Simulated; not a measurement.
MgO (rock salt): values from a third-order Birch-Murnaghan fit to a volume scan beside measured ones. Computed values: PBEsol (plane waves to 420 eV, PAW, scalar-relativistic). MgO was relaxed with its symmetry unable to fall. The relaxation of MgO began in Pnma and ended in this group.

| quantity | reference | kind | PBEsol | difference |
|---|---|---|---|---|
| Lattice constant a (Å) | 4.189 | measured, corrected to the static lattice | 4.214 | +0.6 % |
| Bulk modulus B₀ (GPa) | 169.8 | measured, corrected to the static lattice | 157 | -7.3 % |

PBEsol overestimates the lattice constant a by 0.6 %. PBEsol underestimates the bulk modulus B₀ by 7.3 %.

References as given in: Daniel Mejia-Rodriguez, S. B. Trickey, Physical Review B (2018), arXiv:1807.09216.

(A scan under strain: stresses follow from slopes of the energy per volume, elastic moduli from its curvatures.)
